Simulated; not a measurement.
**How the band gap of SnSe (Pnma, No. 62) moves with the method**

The reference, 0.91 eV (measured, temperature not stated, no zero-point or thermal correction, compiled measured gap; kind and temperature not stated; as tabulated in Kothakonda et al. (2022), arXiv:2208.02841), is not set against levels without spin–orbit coupling, which matters for this solid.

```
level (code)           value (eV)  cell (Å³/atom)
---------------------  ----------  --------------
LDA                 0.33           25.13
PBE                    ?           28.30
PBE-D3(BJ)             ?           26.24
r²SCAN              1.01           28.28
r²SCAN+rVV10        0.86           27.18
HSE06                  ?           25.88
PBE0                1.39           25.88
r²SCAN0             1.60           25.88
G0W0@PBEsol         0.92           26.41
```

Fill in the missing entries.


- PBE, value (eV): 0.62
- PBE-D3(BJ), value (eV): 0.43
- HSE06, value (eV): 0.84

Computed values are for a static lattice. Levels without +SOC have no spin–orbit coupling; where heavier elements are present it shifts gaps, mostly down, and can invert bands.  LDA: LDA has no dispersion term either, though it tends to give short spacings of layers, chains or molecules. PBE, r²SCAN: for a layered or molecular solid the relaxed cell lies over 5 % above the published volume, where the minimum can be shallow. PBE, r²SCAN, HSE06, PBE0, r²SCAN0: the cell comes from a level without a dispersion term, which matters for the spacing of layers, chains or molecules. G0W0@PBEsol: filled d or f shells below the valence bands can shift G0W0 gaps through exchange with them, which wasn't tested here. Values are at the level's own relaxed cell; HSE06 at the PBEsol cell; PBE0 at the PBEsol cell; r²SCAN0 at the PBEsol cell; G0W0@PBEsol at the measured cell. Cutoffs and k meshes differ between the levels. The program's density-functional and Hartree–Fock values are scalar-relativistic unless marked +SOC, with PAW data made under PBE.
